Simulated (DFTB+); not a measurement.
DFTB+ input (SCC-DFTB): The folder sk holds the Slater-Koster set scc that CP2K ships.

```
Geometry = xyzFormat {
9

C     -0.01250278    -0.16829834     1.14391076
N      0.06210633     0.65089648     0.00291556
C     -0.01858037    -0.15746407    -1.14536995
H      0.80260144    -0.95701479     1.22954715
H      0.04682900     0.42338074     2.07234418
H     -0.96149308    -0.78871542     1.23502697
H      0.79603786    -0.94531417    -1.24279419
H      0.03583597     0.44297756    -2.06846351
H     -0.96805666    -0.77701480    -1.23731438
}
Driver = GeometryOptimization {
  Optimizer = Rational {}
  MaxSteps = 500
  OutputPrefix = "geo_end"
  Convergence { GradElem = 1e-5 }
}
Hamiltonian = DFTB {
  SCC = Yes
  SCCTolerance = 1e-8
  MaxSCCIterations = 300
  Charge = -1
  SlaterKosterFiles = Type2FileNames {
    Prefix = "sk/"
    Separator = ""
    Suffix = ".spl"
    LowerCaseTypeName = Yes
  }
  MaxAngularMomentum {
    C = "p"
    H = "s"
    N = "p"
  }
  Filling = Fermi { Temperature [K] = 0 }
}
ParserOptions { ParserVersion = 14 }
```

Output:

```
|===============================================================================
|
|  DFTB+ development version
|
|  Copyright (C) 2006 - 2025  DFTB+ developers group
|
|===============================================================================
|
|  When publishing results obtained with DFTB+, please cite the following
|  reference:
|
|    Recent Developments in DFTB+, a Software Package for Efficient Atomistic
|    Quantum Mechanical Simulations, J. Phys. Chem. A 129, 5373−5390 (2025).
|    [https://doi.org/10.1021/acs.jpca.5c01146]
|
|  You should also cite additional publications crediting the parametrization
|  data you use. Please consult the documentation of the SK-files for the
|  references.
|
|===============================================================================

Reading input file 'dftb_in.hsd'
Parser version: 14

--------------------------------------------------------------------------------
Reading SK-files:
./sk/cc.spl
./sk/cn.spl
./sk/ch.spl
./sk/nn.spl
./sk/nh.spl
./sk/hh.spl
Done.

Processed input in HSD format written to 'dftb_pin.hsd'

Starting initialization...
--------------------------------------------------------------------------------
WARNING!
-> Dipole printed for a charged system : origin dependent quantity
Mode:                        Geometry optimisation relaxation
Self consistent charges:     Yes
SCC-tolerance:                 0.100000E-07
Max. scc iterations:                    300
Shell resolved Hubbard:      No
Spin polarisation:           No
Nr. of up electrons:            10.000000
Nr. of down electrons:          10.000000
Periodic boundaries:         No
Electronic solver:           Relatively robust
Mixer:                       Broyden mixer
Mixing parameter:                  0.200000
Nr. of chrg. vec. in memory:            300
Max. SCC-cycles:                        300
Max. nr. of geometry steps:             500
Electronic temperature:              0.100000E-07 H      0.272114E-06 eV
Initial charges:             Set automatically (system chrg:  -0.100E+01)
Included shells:             C:  s, p
                             N:  s, p
                             H:  s
[...]

 Fermi distribution function

Geometry optimization step: 27

********************************************************************************
 iSCC Total electronic   Diff electronic      SCC error
    4   -0.81342516E+01   -0.12434498E-13    0.99875908E-09
********************************************************************************

 Total charge:    -1.00000000

 Atomic gross charges (e)
 Atom           Charge
    1       0.10628801
    2      -0.66112254
    3       0.10628964
    4      -0.10385968
    5      -0.06800380
    6      -0.10386212
    7      -0.10386228
    8      -0.06800414
    9      -0.10386309

Nr. of electrons (up):     20.00000000
Atom populations (up)
 Atom       Population
    1       3.89371199
    2       5.66112254
    3       3.89371036
    4       1.10385968
    5       1.06800380
    6       1.10386212
    7       1.10386228
    8       1.06800414
    9       1.10386309

l-shell populations (up)
 Atom Sh.   l       Population
    1   1   0       1.20656495
    1   2   1       2.68714704
    2   1   0       1.48004454
    2   2   1       4.18107799
    3   1   0       1.20656558
    3   2   1       2.68714478
    4   1   0       1.10385968
    5   1   0       1.06800380
    6   1   0       1.10386212
    7   1   0       1.10386228
    8   1   0       1.06800414
    9   1   0       1.10386309

Orbital populations (up)
 Atom Sh.   l   m       Population  Label
    1   1   0   0       1.20656495  s
    1   2   1  -1       0.87037857  p_y
    1   2   1   0       0.91890557  p_z
    1   2   1   1       0.89786290  p_x
    2   1   0   0       1.48004454  s
    2   2   1  -1       1.50732888  p_y
    2   2   1   0       0.91698399  p_z
    2   2   1   1       1.75676513  p_x
    3   1   0   0       1.20656558  s
    3   2   1  -1       0.87022199  p_y
    3   2   1   0       0.91905092  p_z
    3   2   1   1       0.89787188  p_x
    4   1   0   0       1.10385968  s
    5   1   0   0       1.06800380  s
    6   1   0   0       1.10386212  s
    7   1   0   0       1.10386228  s
    8   1   0   0       1.06800414  s
    9   1   0   0       1.10386309  s

Fermi level:                         0.2971328317 H            8.0854 eV
Band energy:                        -2.3246136334 H          -63.2560 eV
TS:                                  0.0000000000 H            0.0000 eV
Band free energy (E-TS):            -2.3246136334 H          -63.2560 eV
Extrapolated E(0K):                 -2.3246136334 H          -63.2560 eV
Input / Output electrons (q):     20.0000000000     20.0000000000

Energy H0:                          -8.2975206104 H         -225.7870 eV
Energy SCC:                          0.1632689765 H            4.4428 eV
Total Electronic energy:            -8.1342516339 H         -221.3442 eV
Repulsive energy:                    0.1500669911 H            4.0835 eV
Total energy:                       -7.9841846428 H         -217.2607 eV
Extrapolated to 0:                  -7.9841846428 H         -217.2607 eV
Total Mermin free energy:           -7.9841846428 H         -217.2607 eV
Force related energy:               -7.9841846428 H         -217.2607 eV

Non-constrained calculation

SCC converged

Full geometry written in geo_end.{xyz|gen}

Warning: dipole moment is not defined absolutely!
Dipole moment:   -0.02324018   -0.24356374   -0.00110244 au
Dipole moment:   -0.05907066   -0.61907731   -0.00280213 Debye

Geometry converged
```

The dipole moment of an ion depends on the origin.
